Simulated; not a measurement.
# BSiH₄ (doublet): one geometry, many settings at distance B1–H4 along a hydrogen transfer = 1.458 Å

Aim: run BSiH₄ (doublet) at one geometry under a spread of methods and options, and see what each costs and gives.

The runs use an electronic-structure code, Gaussian basis; the settings change from run to run.

6 further runs of the same task are left out: 5 that didn't finish, 1 set aside as unsound or not needed.

**1. What is computed**

The geometry derives from fragments relaxed apart (PBE0/def2-TZVP) and kept rigid, so it is no stationary point. A hydrogen atom is moved between rigid fragments.

6 atoms, charge 0, spin multiplicity 2.

Atoms are counted from 1 here; the program's logs count them from 0.

Bond lengths: B1–H2 1.193 Å, B1–H3 1.193 Å, H4–Si5 1.546 Å, Si5–H6 1.532 Å. Angles: H2–B1–H3 120.0°, H4–Si5–H6 105.0°.

Coordinates:

```xyz
6

B    -2.0514    0.0347    0.0000
H    -2.6481    1.0683    0.0000
H    -2.6481   -0.9988    0.0000
H    -0.5934    0.0347    0.0000
Si    0.9526    0.0347    0.0000
H     1.3490   -1.4448    0.0000
```

**2. CASSCF(3,5)/6-31G**

Input file in.yaml:

```yaml
crystal:
  periodic: [false, false, false]
  atoms:
    - {symbol: B, position_ang: [-2.051397, 0.034738, 0.000000]}
    - {symbol: H, position_ang: [-2.648130, 1.068310, 0.000000]}
    - {symbol: H, position_ang: [-2.648131, -0.998833, 0.000000]}
    - {symbol: H, position_ang: [-0.593397, 0.034738, 0.000000]}
    - {symbol: Si, position_ang: [0.952603, 0.034738, 0.000000]}
    - {symbol: H, position_ang: [1.349037, -1.444775, 0.000000]}
basis:
  gaussian: {orbitals: 6-31G, fitting: {mean_field: def2-universal-jkfit}}
magnetization: {spin_polarized: false, initial_magnetization: 1}
correlation: {active_space: {window: {electrons: 3, orbitals: 5}}}
```

The run is started by

```bash
dft run in.yaml --threads 1 --pin off --events-out ev --progress --plain --max-ram 2393MiB
```

The log of the run:

```text
Functional definition: HF
  name "HF"
  cite "Fock, Z. Phys. 61, 126 (1930) doi:10.1007/BF01340294"
  parent pbe
  exchange = exact_x
  correlation = 0
275 factors; integrals over basis functions are off by at most 9.2e-2 eV
mean field evaluation 1: about -8590.1304 eV, gradient 1.2e1 eV
mean field evaluation 2: about -8590.9831 eV, gradient 3.4e0 eV
mean field evaluation 4: about -8591.1618 eV, gradient 5.6e-1 eV
mean field evaluation 8: about -8587.4022 eV, gradient 1.8e1 eV
mean field evaluation 16: about -8591.1681 eV, gradient 1.5e-6 eV
mean field evaluation 32: about -8589.8836 eV, gradient 7.7e-1 eV
mean field -8591.16807694 eV, -315.7196035246 hartree, gradient 1.3e-6 eV, S^2 0.750000; 5 other end points of the search recorded, 0 dependent functions left out
reference -8591.16807694 eV, -315.7196035246 hartree; 12, 11 occupied and 18, 19 virtual orbitals, 275 factors
state -8591.80407830 eV, -315.7429761435 hartree
Total energy: -8591.80407830 eV, -315.7429761435 hartree
```

It took 0.39 s on 1 thread of Intel Xeon 6975P-C, shared host.

From the report: 50 determinants; active occupations 1.96, 0.99, 0.03, 0.01, 0.01.

**3. MP2 on UHF/cc-pVDZ**

in.yaml, as its differences from that of step 2:

```diff
@@ -10,4 +10,4 @@
 basis:
-  gaussian: {orbitals: 6-31G, fitting: {mean_field: def2-universal-jkfit}}
-magnetization: {spin_polarized: false, initial_magnetization: 1}
-correlation: {active_space: {window: {electrons: 3, orbitals: 5}}}
+  gaussian: {orbitals: cc-pVDZ}
+magnetization: {spin_polarized: true, initial_magnetization: 1}
+correlation: {method: mp2, electrons: outside_noble_gas}
```

Same command.

The log of the run, cut to the lines that bear on the results:

```text
Functional definition: HF
  name "HF"
  cite "Fock, Z. Phys. 61, 126 (1930) doi:10.1007/BF01340294"
  parent pbe
[...]
488 factors; integrals over basis functions are off by at most 1.2e-3 eV
[...]
mean field -8592.71423996 eV, -315.7764239676 hartree, gradient 3.3e-6 eV, S^2 0.777811; 13 other end points of the search recorded, 0 dependent functions left out
6 core orbitals not correlated: weight in the atoms' cores, before any rotation towards them, 1.000 or more for the frozen orbitals, at most 0.000 for the correlated occupied ones
reference -8592.71423996 eV, -315.7764239676 hartree; 6, 5 occupied and 40, 41 virtual orbitals, 488 factors
second order -4.69726420 eV of doubles, -0.00000000 eV of singles
Total energy: -8597.41150416 eV, -315.9490452432 hartree
```

It took 1 s on 1 thread of Intel Xeon 6975P-C, shared host.

From the report: ⟨S²⟩ of the determinant 0.778 (pure doublet: 0.75).

**4. CCSD(T) on ROHF/STO-3G**

in.yaml, as its differences from that of step 3:

```diff
@@ -10,4 +10,4 @@
 basis:
-  gaussian: {orbitals: cc-pVDZ}
-magnetization: {spin_polarized: true, initial_magnetization: 1}
-correlation: {method: mp2, electrons: outside_noble_gas}
+  gaussian: {orbitals: STO-3G}
+magnetization: {spin_polarized: false, initial_magnetization: 1}
+correlation: {method: ccsd_t, electrons: valence}
```

Launched as before.

The log of the run, cut to the lines that bear on the results:

```text
Functional definition: HF
  name "HF"
  cite "Fock, Z. Phys. 61, 126 (1930) doi:10.1007/BF01340294"
  parent pbe
[...]
209 factors; integrals over basis functions are off by at most 5.9e-5 eV
[...]
mean field -8491.51189333 eV, -312.0573063265 hartree, gradient 1.4e-6 eV, S^2 0.750000; 10 other end points of the search recorded, 0 dependent functions left out
[...]
determinant -8491.51189333 eV, -312.0573063265 hartree, with singles and doubles -8494.33225708 eV, -312.1609527825 hartree
determinant -8490.97090426 eV, -312.0374253446 hartree, with singles and doubles -8493.74928043 eV, -312.1395287859 hartree
determinant -8490.90639636 eV, -312.0350547232 hartree, with singles and doubles -8493.86367250 eV, -312.1437326168 hartree
determinant -8490.51418638 eV, -312.0206412721 hartree, with singles and doubles -8494.11992484 eV, -312.1531497167 hartree
determinant -8489.72765204 eV, -311.9917366685 hartree, with singles and doubles -8493.39629084 eV, -312.1265566577 hartree
determinant -8491.51189333 eV, -312.0573063265 hartree, with singles and doubles -8494.34374228 eV, -312.1613748557 hartree
determinant -8490.90639636 eV, -312.0350547232 hartree, with singles and doubles -8494.14070869 eV, -312.1539135091 hartree
determinant -8490.51418638 eV, -312.0206412721 hartree, with singles and doubles -8494.20632997 eV, -312.1563250467 hartree
[...]
6 core orbitals not correlated: weight in the atoms' cores, before any rotation towards them, 1.000 or more for the frozen orbitals, at most 0.000 for the correlated occupied ones
reference -8491.51189333 eV, -312.0573063265 hartree; 6, 5 occupied and 6, 7 virtual orbitals, 209 factors
second order -1.85240392 eV of doubles, -0.01930621 eV of singles
cycle   1  -2.83184408 eV  change    4.9e-6 eV  update   4.7e-6
perturbative correction -0.04486871 eV, -0.0016488947 hartree
Total energy: -8494.38860613 eV, -312.1630235718 hartree
```

Wall time 0.54 s (1 thread of Intel Xeon 6975P-C, shared host).

From the report: correlation -2.8767 eV; T1 0.045; largest double amplitude 0.13.

**5. CCSD(T) on ROHF/cc-pVDZ**

in.yaml, as its differences from that of step 4:

```diff
@@ -10,4 +10,5 @@
 basis:
-  gaussian: {orbitals: STO-3G}
+  gaussian: {orbitals: cc-pVDZ}
 magnetization: {spin_polarized: false, initial_magnetization: 1}
-correlation: {method: ccsd_t, electrons: valence}
+correlation: {method: ccsd_t, electrons: outside_noble_gas}
+scf: {lower_state_search: full}
```

The command is unchanged.

The log of the run, cut to the lines that bear on the results:

```text
Functional definition: HF
  name "HF"
  cite "Fock, Z. Phys. 61, 126 (1930) doi:10.1007/BF01340294"
  parent pbe
[...]
488 factors; integrals over basis functions are off by at most 1.2e-3 eV
[...]
mean field -8592.60211269 eV, -315.7723033666 hartree, gradient 2.9e-6 eV, S^2 0.750000; 12 other end points of the search recorded, 0 dependent functions left out
[...]
determinant -8592.60211269 eV, -315.7723033666 hartree, with singles and doubles -8598.71051830 eV, -315.9967831322 hartree
determinant -8591.26652146 eV, -315.7232212939 hartree, with singles and doubles -8597.42863031 eV, -315.9496746175 hartree
determinant -8590.04156604 eV, -315.6782050125 hartree, with singles and doubles -8596.51880846 eV, -315.9162392812 hartree
6 core orbitals not correlated: weight in the atoms' cores, before any rotation towards them, 1.000 or more for the frozen orbitals, at most 0.000 for the correlated occupied ones
reference -8592.60211269 eV, -315.7723033666 hartree; 6, 5 occupied and 40, 41 virtual orbitals, 488 factors
second order -4.78452922 eV of doubles, -0.05886544 eV of singles
cycle   1  -6.10866106 eV  change   -2.6e-4 eV  update   4.3e-3
[...]
cycle  11  -6.11251348 eV  change   -1.1e-5 eV  update   4.0e-6
perturbative correction -0.18544285 eV, -0.0068148992 hartree
Total energy: -8598.90006903 eV, -316.0037489930 hartree
```

Run time: 3 s. Hardware: 1 thread of Intel Xeon 6975P-C, shared host.

From the report: correlation -6.2980 eV; T1 0.042; largest double amplitude 0.07.

**6. BCCD(T) on ROHF/6-31G**

in.yaml, as its differences from that of step 5:

```diff
@@ -10,5 +10,6 @@
 basis:
-  gaussian: {orbitals: cc-pVDZ}
+  gaussian: {orbitals: 6-31G}
 magnetization: {spin_polarized: false, initial_magnetization: 1}
-correlation: {method: ccsd_t, electrons: outside_noble_gas}
-scf: {lower_state_search: full}
+correlation: {method: bccd_t, electrons: outside_noble_gas, diis_vectors: 2}
+accuracy: high
+output: {forces: true}
```

Same command.

The log of the run, cut to the lines that bear on the results:

```text
Functional definition: HF
  name "HF"
  cite "Fock, Z. Phys. 61, 126 (1930) doi:10.1007/BF01340294"
  parent pbe
[...]
699 factors; integrals over basis functions are off by at most 4.0e-9 eV
[...]
mean field -8591.16795934 eV, -315.7195992028 hartree, gradient 5.1e-8 eV, S^2 0.750000; 6 other end points of the search recorded, 0 dependent functions left out
[...]
determinant -8591.16795934 eV, -315.7195992028 hartree, with singles and doubles -8594.74540005 eV, -315.8510677240 hartree
determinant -8589.79843282 eV, -315.6692700317 hartree, with singles and doubles -8593.36300784 eV, -315.8002657473 hartree
determinant -8588.68477456 eV, -315.6283438456 hartree, with singles and doubles -8592.70948231 eV, -315.7762491273 hartree
[...]
second order -2.62483043 eV of doubles, -0.02432141 eV of singles
cycle   1  -3.56567673 eV  change    1.2e-2 eV  update   2.0e-2
[...]
cycle  45  -3.55270524 eV  change  -4.8e-10 eV  update   1.3e-9
perturbative correction -0.10872465 eV, -0.0039955572 hartree
[...]
Total energy: -8594.82938922 eV, -315.8541542693 hartree
Atom 0 at    -2.051397     0.034738     0.000000 Å, force     1.477991    -0.442054     0.000000 eV/Å
Atom 1 at    -2.648130     1.068310     0.000000 Å, force     0.496621     0.405467    -0.000000 eV/Å
Atom 2 at    -2.648131    -0.998833     0.000000 Å, force     0.309682    -0.343327    -0.000000 eV/Å
Atom 3 at    -0.593397     0.034738     0.000000 Å, force    -4.556975     0.009480     0.000000 eV/Å
Atom 4 at     0.952603     0.034738     0.000000 Å, force     2.657859     1.193859    -0.000000 eV/Å
Atom 5 at     1.349037    -1.444775     0.000000 Å, force    -0.385179    -0.823425     0.000000 eV/Å
Dipole moment:    -0.511619    -0.108549     0.000000 e Å
```

Wall time 3 s (1 thread of Intel Xeon 6975P-C, shared host).

From the report: correlation -3.6614 eV; largest double amplitude 0.08.

**7. MRCISD+Q(relaxed)(3,6)/STO-3G**

in.yaml, as its differences from that of step 6:

```diff
@@ -10,6 +10,4 @@
 basis:
-  gaussian: {orbitals: 6-31G}
+  gaussian: {orbitals: STO-3G, fitting: {mean_field: def2-universal-jkfit}}
 magnetization: {spin_polarized: false, initial_magnetization: 1}
-correlation: {method: bccd_t, electrons: outside_noble_gas, diis_vectors: 2}
-accuracy: high
-output: {forces: true}
+correlation: {method: fic_mrcisd_q_relaxed, electrons: valence, active_space: {window: {electrons: 3, orbitals: 6}}}
```

Launched as before.

The log of the run, cut to the lines that bear on the results:

```text
Functional definition: HF
  name "HF"
  cite "Fock, Z. Phys. 61, 126 (1930) doi:10.1007/BF01340294"
  parent pbe
[...]
275 factors; integrals over basis functions are off by at most 7.5e-3 eV
[...]
mean field -8491.52292335 eV, -312.0577116723 hartree, gradient 6.2e-7 eV, S^2 0.750000; 8 other end points of the search recorded, 0 dependent functions left out
reference -8491.52292335 eV, -312.0577116723 hartree; 12, 11 occupied and 6, 7 virtual orbitals, 275 factors
state -8492.20557909 eV, -312.0827988080 hartree
contracted CI cycle   1: correlation -0.00000000 eV, -0.0000000000 hartree, residual 9.01e0 eV
contracted CI cycle   2: correlation -2.00470755 eV, -0.0736716435 hartree, residual 1.88e0 eV
contracted CI cycle   3: correlation -2.09917026 eV, -0.0771430841 hartree, residual 6.02e-1 eV
[...]
contracted CI cycle   5: correlation -2.19090622 eV, -0.0805143187 hartree, residual 2.59e-1 eV
contracted CI cycle   6: correlation -2.19317694 eV, -0.0805977659 hartree, residual 1.26e-1 eV
contracted CI cycle   7: correlation -2.19380806 eV, -0.0806209592 hartree, residual 6.71e-2 eV
contracted CI cycle   8: correlation -2.19400317 eV, -0.0806281293 hartree, residual 4.18e-2 eV
contracted CI cycle   9: correlation -2.19408466 eV, -0.0806311241 hartree, residual 2.69e-2 eV
contracted CI cycle  10: correlation -2.19410674 eV, -0.0806319353 hartree, residual 1.03e-2 eV
contracted CI cycle  11: correlation -2.19410968 eV, -0.0806320435 hartree, residual 4.00e-3 eV
contracted CI cycle  12: correlation -2.19411017 eV, -0.0806320617 hartree, residual 1.60e-3 eV
state -8492.04992840 eV, -312.0770787504 hartree; corrected -8494.41207514 eV, -312.1638860420 hartree
state -8492.20557909 eV, -312.0827988080 hartree; corrected -8494.45530028 eV, -312.1654745366 hartree
Total energy: -8494.45530028 eV, -312.1654745366 hartree
```

Wall time 1.8 s (1 thread of Intel Xeon 6975P-C, shared host).

From the report: 46 determinants; active occupations 1.94, 0.98, 0.05, 0.02, 0.01, 0.00.

**8. CCSD(T)/6-31G***

in.yaml, as its differences from that of step 7:

```diff
@@ -10,4 +10,7 @@
 basis:
-  gaussian: {orbitals: STO-3G, fitting: {mean_field: def2-universal-jkfit}}
+  gaussian: {orbitals: "6-31G*"}
 magnetization: {spin_polarized: false, initial_magnetization: 1}
-correlation: {method: fic_mrcisd_q_relaxed, electrons: valence, active_space: {window: {electrons: 3, orbitals: 6}}}
+hamiltonian: {xc: {name: PBE0}}
+correlation: {method: ccsd_t, electrons: all, diis_vectors: 4}
+accuracy: high
+scf: {lower_state_search: off}
```

Same command.

The log of the run, cut to the lines that bear on the results:

```text
Functional definition: PBE0
  name "PBE0"
  cite "Adamo & Barone, J. Chem. Phys. 110, 6158 (1999) doi:10.1063/1.478522"
  cite "Perdew, Burke & Ernzerhof, Phys. Rev. Lett. 77, 3865 (1996) doi:10.1103/PhysRevLett.77.3865"
  parent pbe
[...]
852 factors; integrals over basis functions are off by at most 3.8e-9 eV
[...]
mean field -8609.16825725 eV, -316.3810979500 hartree, gradient 2.3e-8 eV, S^2 0.750000; 0 other end points of the search recorded, 0 dependent functions left out
reference -8591.50962858 eV, -315.7321553160 hartree; 12, 11 occupied and 30, 31 virtual orbitals, 852 factors
second order -4.78297601 eV of doubles, -0.36529185 eV of singles
cycle   1  -5.51894875 eV  change   -3.8e-1 eV  update   9.5e-2
[...]
cycle  30  -5.84917137 eV  change   -1.3e-9 eV  update   2.1e-9
perturbative correction -0.21242125 eV, -0.0078063371 hartree
Total energy: -8597.57122120 eV, -315.9549147362 hartree
Checks for a lower state left out: stability, starts, cluster_reference, orbital_swaps, neighbouring_geometries, increment
```

It took 3.9 s on 1 thread of Intel Xeon 6975P-C, shared host.

From the report: correlation -6.0616 eV; T1 0.018; largest double amplitude 0.08. The orbitals are Kohn-Sham ones, so correlation energy and T1 don't compare with those on Hartree-Fock orbitals.

**9. BCCD(T)/6-31G**

in.yaml, as its differences from that of step 8:

```diff
@@ -10,7 +10,7 @@
 basis:
-  gaussian: {orbitals: "6-31G*"}
-magnetization: {spin_polarized: false, initial_magnetization: 1}
-hamiltonian: {xc: {name: PBE0}}
-correlation: {method: ccsd_t, electrons: all, diis_vectors: 4}
+  gaussian: {orbitals: 6-31G}
+magnetization: {spin_polarized: true, initial_magnetization: 1}
+hamiltonian: {xc: {name: B3LYP}}
+correlation: {method: bccd_t, electrons: valence}
 accuracy: high
-scf: {lower_state_search: off}
+output: {forces: true}
```

Same command.

The log of the run, cut to the lines that bear on the results:

```text
Functional definition: B3LYP
  name "B3LYP"
  cite "Stephens, Devlin, Chabalowski & Frisch, J. Phys. Chem. 98, 11623 (1994) doi:10.1021/j100096a001"
  cite "Becke, Phys. Rev. A 38, 3098 (1988) doi:10.1103/PhysRevA.38.3098"
  cite "Lee, Yang & Parr, Phys. Rev. B 37, 785 (1988) doi:10.1103/PhysRevB.37.785"
  cite "Vosko, Wilk & Nusair, Can. J. Phys. 58, 1200 (1980) doi:10.1139/p80-159"
[...]
699 factors; integrals over basis functions are off by at most 4.0e-9 eV
[...]
mean field -8614.03771472 eV, -316.5600472116 hartree, gradient 3.8e-8 eV, S^2 0.751183; 2 other end points of the search recorded, 0 dependent functions left out
6 core orbitals not correlated: weight in the atoms' cores, before any rotation towards them, 1.000 or more for the frozen orbitals, at most 0.000 for the correlated occupied ones
reference -8590.62395278 eV, -315.6996073306 hartree; 6, 5 occupied and 18, 19 virtual orbitals, 699 factors
second order -3.09512790 eV of doubles, -0.30546455 eV of singles
cycle   1  -3.74154601 eV  change   -3.6e-1 eV  update   9.4e-2
[...]
cycle  29  -4.04027056 eV  change  -1.7e-10 eV  update  6.9e-10
perturbative correction -0.10880689 eV, -0.0039985796 hartree
[...]
Total energy: -8594.77303024 eV, -315.8520831149 hartree
Atom 0 at    -2.051397     0.034738     0.000000 Å, force     1.478112    -0.441812    -0.000000 eV/Å
Atom 1 at    -2.648130     1.068310     0.000000 Å, force     0.496049     0.405623     0.000000 eV/Å
Atom 2 at    -2.648131    -0.998833     0.000000 Å, force     0.309246    -0.343498     0.000000 eV/Å
Atom 3 at    -0.593397     0.034738     0.000000 Å, force    -4.559941     0.009340     0.000000 eV/Å
Atom 4 at     0.952603     0.034738     0.000000 Å, force     2.660716     1.196704    -0.000000 eV/Å
Atom 5 at     1.349037    -1.444775     0.000000 Å, force    -0.384182    -0.826355     0.000000 eV/Å
Dipole moment:    -0.510415    -0.107846     0.000000 e Å
```

Wall time 6 s (1 thread of Intel Xeon 6975P-C, shared host).

From the report: ⟨S²⟩ of the determinant 0.751 (pure doublet: 0.75); correlation -4.1491 eV; largest double amplitude 0.08.

**10. All runs side by side**

Where basis and cores are those of an earlier UCCSDT(Q)/cc-pVDZ run (-8598.9677 eV), and the state is the same kind, the miss against it is given.

```csv
level,correlated,functions,energy (eV),from UCCSDT(Q) (meV),time
"CASSCF(3,5)/6-31G",,30,-8591.8041,,0.39 s
MP2 on UHF/cc-pVDZ,outside noble gas,52,-8597.4115,1556.2,1 s
CCSD(T) on ROHF/STO-3G,valence,18,-8494.3886,,0.54 s
CCSD(T) on ROHF/cc-pVDZ,outside noble gas,52,-8598.9001,67.6,3 s
BCCD(T) on ROHF/6-31G,outside noble gas,30,-8594.8294,,3 s
"MRCISD+Q(relaxed)(3,6)/STO-3G",valence,18,-8494.4553,,1.8 s
CCSD(T)/6-31G* (on PBE0 orbitals),all,42,-8597.5712,,3.9 s
BCCD(T)/6-31G (on B3LYP orbitals),valence,30,-8594.7730,,6 s
```

**11. Summary of results**

```
quantity                                   value
    runs                                       8
quickest               CASSCF(3,5)/6-31G, 0.39 s
 slowest  BCCD(T)/6-31G (on B3LYP orbitals), 6 s
```

In words: Total energies in different bases, with other cores or another treatment of relativity can't be set against each other. BCCD(T)/6-31G (on B3LYP orbitals) took 15 times as long as CASSCF(3,5)/6-31G; the jobs differ in more than the method. Among the correlated runs with a miss given, it spans +68 to +1556 meV.
